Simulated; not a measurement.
# SiN₂H+ (singlet): correlated methods under varied settings, part 2 of 2

Gaussian basis; the settings change from run to run. The steps go on from the part before.

## 7. MRCISD+Q(relaxed)(4,4)/6-31G

in.yaml

```yaml
crystal:
  periodic: [false, false, false]
  atoms:
    - {symbol: Si, position_ang: [0.000000, 0.000000, 0.693477]}
    - {symbol: N, position_ang: [0.000000, -0.773207, -0.773173]}
    - {symbol: N, position_ang: [0.000000, 0.773207, -0.773173]}
    - {symbol: H, position_ang: [0.000000, 0.000000, 2.165363]}
basis:
  gaussian: {orbitals: 6-31G}
total_charge: 1
correlation: {method: fic_mrcisd_q_relaxed, electrons: outside_noble_gas, active_space: {window: {electrons: 4, orbitals: 4}, states: [{multiplicity: 1, weights: [1, 1]}]}}
accuracy: high
scf: {lower_state_search: off}
```

On the command line:

```console
dft run in.yaml --threads 1 --pin off --events-out ev --progress --plain --max-ram 2393MiB
```

Log:

```text
Functional definition: HF
  name "HF"
  cite "Fock, Z. Phys. 61, 126 (1930) doi:10.1007/BF01340294"
  parent pbe
  exchange = exact_x
  correlation = 0
these checks for a lower state are left out or cut short: stability, starts, cluster_reference, orbital_swaps, neighbouring_geometries, increment
814 factors; integrals over basis functions are off by at most 3.4e-9 eV
mean field evaluation 1: about -10819.9802 eV, gradient 3.1e1 eV
mean field evaluation 2: about -10819.9841 eV, gradient 3.1e1 eV
mean field evaluation 4: about -10823.2062 eV, gradient 1.8e0 eV
mean field evaluation 8: about -10823.2383 eV, gradient 6.6e-4 eV
mean field -10823.23829063 eV, -397.7466709264 hartree, gradient 2.7e-8 eV, S^2 0.000000; 0 other end points of the search recorded, 0 dependent functions left out
reference -10823.23829063 eV, -397.7466709264 hartree; 14, 14 occupied and 19, 19 virtual orbitals, 814 factors
state -10824.49507215 eV, -397.7928567954 hartree
state -10822.43640934 eV, -397.7172023323 hartree
contracted CI cycle   1: correlation 0.00000000 eV, 0.0000000000 hartree, residual 2.10e1 eV
contracted CI cycle   2: correlation -6.10830146 eV, -0.2244759382 hartree, residual 5.09e0 eV
contracted CI cycle   3: correlation -6.56059074 eV, -0.2410972627 hartree, residual 2.46e0 eV
contracted CI cycle   4: correlation -6.65244273 eV, -0.2444727610 hartree, residual 1.00e0 eV
contracted CI cycle   5: correlation -6.66830886 eV, -0.2450558305 hartree, residual 4.12e-1 eV
contracted CI cycle   6: correlation -6.67137446 eV, -0.2451684893 hartree, residual 1.68e-1 eV
contracted CI cycle   7: correlation -6.67195098 eV, -0.2451896759 hartree, residual 7.14e-2 eV
contracted CI cycle   8: correlation -6.67206079 eV, -0.2451937115 hartree, residual 3.07e-2 eV
contracted CI cycle   9: correlation -6.67208231 eV, -0.2451945025 hartree, residual 1.35e-2 eV
contracted CI cycle  10: correlation -6.67208646 eV, -0.2451946551 hartree, residual 7.35e-3 eV
contracted CI cycle  11: correlation -6.67208757 eV, -0.2451946959 hartree, residual 3.83e-3 eV
contracted CI cycle  12: correlation -6.67208789 eV, -0.2451947074 hartree, residual 1.86e-3 eV
contracted CI cycle  13: correlation -6.67208795 eV, -0.2451947097 hartree, residual 9.29e-4 eV
contracted CI cycle  14: correlation -6.67208797 eV, -0.2451947103 hartree, residual 4.52e-4 eV
contracted CI cycle  15: correlation -6.67208797 eV, -0.2451947104 hartree, residual 2.10e-4 eV
contracted CI cycle  16: correlation -6.67208797 eV, -0.2451947104 hartree, residual 8.72e-5 eV
contracted CI cycle  17: correlation -6.67208797 eV, -0.2451947104 hartree, residual 3.62e-5 eV
contracted CI cycle  18: correlation -6.67208797 eV, -0.2451947104 hartree, residual 1.55e-5 eV
contracted CI cycle  19: correlation -6.67208797 eV, -0.2451947104 hartree, residual 7.10e-6 eV
contracted CI cycle  20: correlation -6.67208797 eV, -0.2451947104 hartree, residual 3.50e-6 eV
state -10824.49507215 eV, -397.7928567954 hartree; corrected -10832.01582692 eV, -398.0692394353 hartree
contracted CI cycle   1: correlation 0.00000000 eV, 0.0000000000 hartree, residual 2.05e1 eV
contracted CI cycle   2: correlation -5.82045234 eV, -0.2138976784 hartree, residual 5.43e0 eV
contracted CI cycle   3: correlation -6.35475773 eV, -0.2335330391 hartree, residual 2.19e0 eV
contracted CI cycle   4: correlation -6.44760583 eV, -0.2369451439 hartree, residual 9.65e-1 eV
contracted CI cycle   5: correlation -6.46837755 eV, -0.2377084905 hartree, residual 4.81e-1 eV
contracted CI cycle   6: correlation -6.47475238 eV, -0.2379427613 hartree, residual 2.75e-1 eV
contracted CI cycle   7: correlation -6.47653257 eV, -0.2380081819 hartree, residual 1.53e-1 eV
contracted CI cycle   8: correlation -6.47705170 eV, -0.2380272595 hartree, residual 7.43e-2 eV
contracted CI cycle   9: correlation -6.47718645 eV, -0.2380322115 hartree, residual 3.31e-2 eV
contracted CI cycle  10: correlation -6.47721251 eV, -0.2380331692 hartree, residual 1.54e-2 eV
contracted CI cycle  11: correlation -6.47721811 eV, -0.2380333750 hartree, residual 7.04e-3 eV
contracted CI cycle  12: correlation -6.47721928 eV, -0.2380334181 hartree, residual 3.23e-3 eV
contracted CI cycle  13: correlation -6.47721953 eV, -0.2380334272 hartree, residual 1.91e-3 eV
contracted CI cycle  14: correlation -6.47721960 eV, -0.2380334300 hartree, residual 8.49e-4 eV
contracted CI cycle  15: correlation -6.47721962 eV, -0.2380334307 hartree, residual 4.00e-4 eV
contracted CI cycle  16: correlation -6.47721963 eV, -0.2380334308 hartree, residual 1.73e-4 eV
contracted CI cycle  17: correlation -6.47721963 eV, -0.2380334309 hartree, residual 7.41e-5 eV
contracted CI cycle  18: correlation -6.47721963 eV, -0.2380334309 hartree, residual 3.48e-5 eV
contracted CI cycle  19: correlation -6.47721963 eV, -0.2380334309 hartree, residual 1.80e-5 eV
contracted CI cycle  20: correlation -6.47721963 eV, -0.2380334309 hartree, residual 9.21e-6 eV
contracted CI cycle  21: correlation -6.47721963 eV, -0.2380334309 hartree, residual 4.14e-6 eV
contracted CI cycle  22: correlation -6.47721963 eV, -0.2380334309 hartree, residual 1.96e-6 eV
contracted CI cycle  23: correlation -6.47721963 eV, -0.2380334309 hartree, residual 8.63e-7 eV
state -10822.43640934 eV, -397.7172023323 hartree; corrected -10829.84705364 eV, -397.9895384874 hartree
Total energy: -10830.93144028 eV, -398.0293889613 hartree
Checks for a lower state left out: stability, starts, cluster_reference, orbital_swaps, neighbouring_geometries, increment
```

It took 2 s on 1 thread of Arm Neoverse V1, shared host.

From the report: 18 determinants; active occupations (of the averaged states) 1.85, 1.49, 0.62, 0.04.

## 8. MRCISD+Q(relaxed)(6,5)/6-31G

Edit in.yaml of step 7 so:

```diff
@@ -10,4 +10,3 @@
 total_charge: 1
-correlation: {method: fic_mrcisd_q_relaxed, electrons: outside_noble_gas, active_space: {window: {electrons: 4, orbitals: 4}, states: [{multiplicity: 1, weights: [1, 1]}]}}
-accuracy: high
+correlation: {method: fic_mrcisd_q_relaxed, electrons: outside_noble_gas, active_space: {window: {electrons: 6, orbitals: 5}}}
 scf: {lower_state_search: off}
```

The command is unchanged.

Log:

```text
Functional definition: HF
  name "HF"
  cite "Fock, Z. Phys. 61, 126 (1930) doi:10.1007/BF01340294"
  parent pbe
  exchange = exact_x
  correlation = 0
these checks for a lower state are left out or cut short: stability, starts, cluster_reference, orbital_swaps, neighbouring_geometries, increment
437 factors; integrals over basis functions are off by at most 1.7e-4 eV
mean field evaluation 1: about -10819.9805 eV, gradient 3.1e1 eV
mean field evaluation 2: about -10819.9841 eV, gradient 3.1e1 eV
mean field evaluation 4: about -10823.2060 eV, gradient 1.8e0 eV
mean field evaluation 8: about -10823.2381 eV, gradient 6.0e-4 eV
mean field -10823.23807271 eV, -397.7466629178 hartree, gradient 2.7e-6 eV, S^2 0.000000; 0 other end points of the search recorded, 0 dependent functions left out
reference -10823.23807271 eV, -397.7466629178 hartree; 14, 14 occupied and 19, 19 virtual orbitals, 437 factors
state -10826.41682203 eV, -397.8634798007 hartree
contracted CI cycle   1: correlation -0.00000000 eV, -0.0000000000 hartree, residual 1.84e1 eV
contracted CI cycle   2: correlation -4.88545718 eV, -0.1795372400 hartree, residual 3.99e0 eV
contracted CI cycle   3: correlation -5.15682433 eV, -0.1895097986 hartree, residual 1.55e0 eV
contracted CI cycle   4: correlation -5.19193078 eV, -0.1907999368 hartree, residual 8.13e-1 eV
contracted CI cycle   5: correlation -5.20119732 eV, -0.1911404759 hartree, residual 3.65e-1 eV
contracted CI cycle   6: correlation -5.20349753 eV, -0.1912250072 hartree, residual 1.58e-1 eV
contracted CI cycle   7: correlation -5.20397389 eV, -0.1912425130 hartree, residual 8.03e-2 eV
contracted CI cycle   8: correlation -5.20410345 eV, -0.1912472743 hartree, residual 4.29e-2 eV
contracted CI cycle   9: correlation -5.20414512 eV, -0.1912488056 hartree, residual 2.51e-2 eV
contracted CI cycle  10: correlation -5.20415795 eV, -0.1912492772 hartree, residual 1.45e-2 eV
contracted CI cycle  11: correlation -5.20416212 eV, -0.1912494306 hartree, residual 8.71e-3 eV
contracted CI cycle  12: correlation -5.20416342 eV, -0.1912494781 hartree, residual 5.77e-3 eV
contracted CI cycle  13: correlation -5.20416399 eV, -0.1912494990 hartree, residual 2.73e-3 eV
contracted CI cycle  14: correlation -5.20416413 eV, -0.1912495042 hartree, residual 1.21e-3 eV
state -10826.41682203 eV, -397.8634798007 hartree; corrected -10832.14841760 eV, -398.0741120530 hartree
Total energy: -10832.14841760 eV, -398.0741120530 hartree
Checks for a lower state left out: stability, starts, cluster_reference, orbital_swaps, neighbouring_geometries, increment
```

Run time: 1.7 s. Hardware: 1 thread of Arm Neoverse V1, shared host.

From the report: 28 determinants; active occupations 1.99, 1.92, 1.89, 0.12, 0.08.

## 9. BCCD/cc-pVDZ

in.yaml

```yaml
crystal:
  periodic: [false, false, false]
  atoms:
    - {symbol: Si, position_ang: [0.000000, 0.000000, 0.693477]}
    - {symbol: N, position_ang: [0.000000, -0.773207, -0.773173]}
    - {symbol: N, position_ang: [0.000000, 0.773207, -0.773173]}
    - {symbol: H, position_ang: [0.000000, 0.000000, 2.165363]}
basis:
  gaussian: {orbitals: cc-pVDZ}
total_charge: 1
magnetization: {spin_polarized: false}
hamiltonian: {xc: {name: PBE0}}
correlation: {method: bccd, electrons: valence, diis_vectors: 2}
output: {forces: true}
```

Same command.

Log:

```text
Functional definition: PBE0
  name "PBE0"
  cite "Adamo & Barone, J. Chem. Phys. 110, 6158 (1999) doi:10.1063/1.478522"
  cite "Perdew, Burke & Ernzerhof, Phys. Rev. Lett. 77, 3865 (1996) doi:10.1103/PhysRevLett.77.3865"
  parent pbe
  parameter a = 0.25
  parameter kappa = 0.804
  parameter beta = 0.06672455060314922
  exchange = (1 - a)*pbe_x(kappa = kappa, mu = beta*pi^2/3) + a*exact_x
  correlation = pbe_c(beta = beta)
503 factors; integrals over basis functions are off by at most 1.1e-3 eV
mean field evaluation 1: about -10845.9495 eV, gradient 5.2e1 eV
mean field evaluation 2: about -10845.9469 eV, gradient 5.2e1 eV
mean field evaluation 4: about -10853.1609 eV, gradient 5.2e0 eV
mean field evaluation 8: about -10853.2594 eV, gradient 8.2e-2 eV
mean field evaluation 16: about -10853.2595 eV, gradient 2.4e-6 eV
mean field -10853.25946267 eV, -398.8499286495 hartree, gradient 2.4e-6 eV, S^2 0.000000; 0 other end points of the search recorded, 0 dependent functions left out
7 core orbitals not correlated: weight in the atoms' cores, before any rotation towards them, 1.000 or more for the frozen orbitals, at most 0.000 for the correlated occupied ones
reference -10827.50160143 eV, -397.9033447083 hartree; 7, 7 occupied and 37, 37 virtual orbitals, 503 factors
second order -12.21434248 eV of doubles, -0.35328787 eV of singles
cycle   1  -11.10674928 eV  change     1.5e0 eV  update   1.5e-1
cycle   2  -11.80835864 eV  change   -7.0e-1 eV  update   5.5e-2
cycle   3  -11.93036113 eV  change   -1.2e-1 eV  update   1.5e-2
cycle   4  -11.93844872 eV  change   -8.1e-3 eV  update   5.8e-3
cycle   5  -11.95203593 eV  change   -1.4e-2 eV  update   2.9e-3
cycle   6  -11.94591478 eV  change    6.1e-3 eV  update   1.3e-3
cycle   7  -11.94694303 eV  change   -1.0e-3 eV  update   5.5e-4
cycle   8  -11.94556510 eV  change    1.4e-3 eV  update   2.7e-4
cycle   9  -11.94541358 eV  change    1.5e-4 eV  update   1.2e-4
cycle  10  -11.94503735 eV  change    3.8e-4 eV  update   6.5e-5
cycle  11  -11.94503235 eV  change    5.0e-6 eV  update   2.7e-5
cycle  12  -11.94503655 eV  change   -4.2e-6 eV  update   1.4e-5
cycle  13  -11.94503324 eV  change    3.3e-6 eV  update   6.8e-6
cycle  14  -11.94503708 eV  change   -3.8e-6 eV  update   2.5e-6
WARN: the results are in doubt because among natural orbitals full CI differs from the method by -0.112 eV
the calculation of the forces begins
Total energy: -10839.44663850 eV, -398.3423167242 hartree
Atom 0 at     0.000000     0.000000     0.693477 Å, force    -0.000000    -0.000000     4.472472 eV/Å
Atom 1 at     0.000000    -0.773207    -0.773173 Å, force     0.000000     3.322751    -2.219845 eV/Å
Atom 2 at     0.000000     0.773207    -0.773173 Å, force    -0.000000    -3.322751    -2.219845 eV/Å
Atom 3 at     0.000000     0.000000     2.165363 Å, force    -0.000000     0.000000    -0.032781 eV/Å
Dipole moment:     0.000000     0.000000     1.039513 e Å
In doubt: among natural orbitals full CI differs from the method by -0.112 eV
```

Wall time 3.7 s (1 thread of Arm Neoverse V1, shared host).

From the report: correlation -11.9450 eV; largest double amplitude 0.15. Mind the lines of doubt at the end of the log.

## 10. CCSD(T) on RHF/cc-pVDZ

Edit in.yaml of step 9 so:

```diff
@@ -8,7 +8,5 @@
 basis:
-  gaussian: {orbitals: cc-pVDZ}
+  gaussian: {orbitals: cc-pVDZ, point_charges: [{charge: -1.00, position_ang: [3.336, 0.091, 0.829]}]}
 total_charge: 1
 magnetization: {spin_polarized: false}
-hamiltonian: {xc: {name: PBE0}}
-correlation: {method: bccd, electrons: valence, diis_vectors: 2}
-output: {forces: true}
+correlation: {method: ccsd_t, electrons: all}
```

The command is unchanged.

Log:

```text
Functional definition: HF
  name "HF"
  cite "Fock, Z. Phys. 61, 126 (1930) doi:10.1007/BF01340294"
  parent pbe
  exchange = exact_x
  correlation = 0
503 factors; integrals over basis functions are off by at most 1.1e-3 eV
mean field evaluation 1: about -10829.2241 eV, gradient 3.4e1 eV
mean field evaluation 2: about -10829.2315 eV, gradient 3.4e1 eV
mean field evaluation 4: about -10832.6499 eV, gradient 2.3e0 eV
mean field evaluation 8: about -10832.6857 eV, gradient 1.8e-1 eV
mean field evaluation 16: about -10832.6730 eV, gradient 6.4e-1 eV
mean field -10832.68602111 eV, -398.0938686176 hartree, gradient 1.8e-6 eV, S^2 0.000000; 0 other end points of the search recorded, 0 dependent functions left out; unrestricted orbitals would lower it
reference -10832.68602111 eV, -398.0938686176 hartree; 14, 14 occupied and 37, 37 virtual orbitals, 503 factors
second order -11.61247003 eV of doubles, -0.00000000 eV of singles
cycle   1  -11.01697393 eV  change    6.0e-1 eV  update   1.3e-1
cycle   2  -11.64264419 eV  change   -6.3e-1 eV  update   4.9e-2
cycle   3  -11.79103140 eV  change   -1.5e-1 eV  update   2.3e-2
cycle   4  -11.79607836 eV  change   -5.0e-3 eV  update   7.6e-3
cycle   5  -11.79665996 eV  change   -5.8e-4 eV  update   3.3e-3
cycle   6  -11.79593108 eV  change    7.3e-4 eV  update   1.2e-3
cycle   7  -11.79530090 eV  change    6.3e-4 eV  update   6.0e-4
cycle   8  -11.79558813 eV  change   -2.9e-4 eV  update   4.4e-4
cycle   9  -11.79523823 eV  change    3.5e-4 eV  update   2.7e-4
cycle  10  -11.79533318 eV  change   -9.5e-5 eV  update   1.4e-4
cycle  11  -11.79550976 eV  change   -1.8e-4 eV  update   6.8e-5
cycle  12  -11.79541750 eV  change    9.2e-5 eV  update   2.6e-5
cycle  13  -11.79546948 eV  change   -5.2e-5 eV  update   1.1e-5
cycle  14  -11.79545785 eV  change    1.2e-5 eV  update   3.8e-6
perturbative correction -0.68216773 eV, -0.0250692017 hartree
Total energy: -10845.16364669 eV, -398.5524128999 hartree
```

It took 2.1 s on 1 thread of Arm Neoverse V1, shared host.

From the report: correlation -12.4776 eV; T1 0.019; largest double amplitude 0.15.

## 11. The runs in one table

 † marks a result that the program doubts.

```tsv
level	correlated	functions	energy (eV)	time
BCCD(T)/cc-pVDZ (on PBE orbitals) †	outside noble gas	51	-10840.1277	9 s
CCSD/def2-SVP (on B3LYP orbitals) †	outside noble gas	51	-10834.0581	1.5 s
BCCD on RHF/cc-pVDZ	outside noble gas	51	-10839.5056	0.69 s
CCSD(T) on UHF/def2-SVP	outside noble gas	51	-10834.8073	7 s
CCSD on RHF/cc-pVDZ †	valence	51	-10839.5604	1.6 s
MRCISD+Q(relaxed)(4,4)/6-31G (mean of several states)	outside noble gas	33	-10830.9314	2 s
MRCISD+Q(relaxed)(6,5)/6-31G	outside noble gas	33	-10832.1484	1.7 s
BCCD/cc-pVDZ (on PBE0 orbitals) †	valence	51	-10839.4466	3.7 s
CCSD(T) on RHF/cc-pVDZ (beside a point charge)	all	51	-10845.1636	2.1 s
```

## 12. Results

The summary covers parts 1 to 2.

| quantity | value |
| --- | --- |
| runs | 9 |
| quickest | BCCD on RHF/cc-pVDZ, 0.69 s |
| slowest | BCCD(T)/cc-pVDZ (on PBE orbitals) †, 9 s |

**Reading.** Total energies in different bases, with other cores or another treatment of relativity can't be set against each other. BCCD(T)/cc-pVDZ (on PBE orbitals) † took 13 times as long as BCCD on RHF/cc-pVDZ; the jobs differ in more than the method.
